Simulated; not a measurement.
Rock-salt SnTe (cubic form, which distorts at low temperature), treated with PBE-D4 (plane waves, PAW).

Run with plane-wave cutoff 500 eV, 12×12×12 k mesh, Fermi–Dirac smearing 0.05 eV, scalar-relativistic PAW data made under PBE.

Cell (relaxed at this level):

Space group Fm-3m (No. 225); a = b = c = 6.3056 Å, α = β = γ = 90.00°

```
atom  site  symmetry       x       y       z
----  ----  --------  ------  ------  ------
Sn      4a      m-3m  0.0000  0.0000  0.0000
Te      4b      m-3m  0.5000  0.5000  0.5000
```
(The calculation used a cell of 2 atoms; values per cell refer to that cell.)
In the relaxed PBE-D4 cell a distance lies near a switch of the dispersion term, which can move the cell.

Predict the band gap.


band gap: 0.09 eV on the k mesh (under three smearing widths, so not firm; between mesh points the gap may be smaller or close)

Measured, for comparison: band gap 0.3 eV (4 K, zero-point motion not removed, bulk gap, ARPES or transport; rounded; as tabulated in Ando (2013), arXiv:1304.5693).

Note: symmetry holds this phase in the static calculation, where it need not be a minimum.

Spin–orbit coupling is not included; with these elements it can move the gap by several tenths of an eV or more.

The computed numbers hold no vibrational or temperature effects.
